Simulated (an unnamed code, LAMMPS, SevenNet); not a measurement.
Ladder of methods for the elastic constant C11 of hcp Zn

Reference value: 177 GPa (measured, 0 K, extrapolated to 0 K; zero-point effects included; as tabulated in Galib et al. (2023), arXiv:2209.08184).

| level (code) | value (GPa) | cell (Å³/atom) | difference (%) |
|---|---|---|---|
| COMB comb3 (LAMMPS) | 135 | 15.27 | -24 |
| SevenNet-l3i5 | 122 | 15.48 | -31 |
| LDA (unnamed code) | 242 | 13.62 | +37 |
| BLYP (unnamed code) | 136 | 18.30 | -23 |
| PBE (unnamed code) | 177 | 15.24 | 0.0 |
| PBEsol (unnamed code) | 215 | 14.22 | +21 |
| revPBE (unnamed code) | 159 | 15.76 | -10.2 |
| RPBE (unnamed code) | 153 | 15.97 | -13.6 |
| PBE-D3(BJ) (unnamed code) | 206 | 14.30 | +16.4 |
| r²SCAN (unnamed code) | 222 | 14.47 | +25 |
| r²SCAN+rVV10 (unnamed code) | 231 | 14.21 | +31 |

Leaving aside COMB comb3 (doubt noted below): Of the ranked levels PBE (0.0 %) comes nearest. Once the reference is moved by up to 3.3 % (a margin picked here for doubts on the reference and the settings, and for temperature and zero-point motion) and values within 1.7 % count as equal, the farthest can be LDA (+37 %) or SevenNet-l3i5 (-31 %). Of the ranked levels only PBE lands within 5 %.

The measured value isn't corrected to a static lattice, so vibrations enter the comparison.  COMB comb3: the cell has another shape than the first-principles one, perhaps another minimum in the same group. BLYP: the relaxed cell is strongly stretched along c (6.11 Å, against 5.03 Å with PBE, at nearly the same a), so its value belongs to a much distorted hcp lattice. PBE-D3(BJ): the dispersion coefficients are held fixed in the derivatives. Each level is taken at its own relaxed cell. Cutoffs differ between the levels. The unnamed code's density-functional and Hartree–Fock values are scalar-relativistic unless marked +SOC, with PAW data made under PBE.

Empirical potentials (COMB comb3) are fitted to chosen data: where that held the value shown, agreement is built in, and what lay outside the fit can be far off. Machine-learned potentials (SevenNet-l3i5) are trained on DFT data: a solid inside that data is no test of them.

Differences are worked out from the printed values.

The unnamed code is a program for electronic structure.
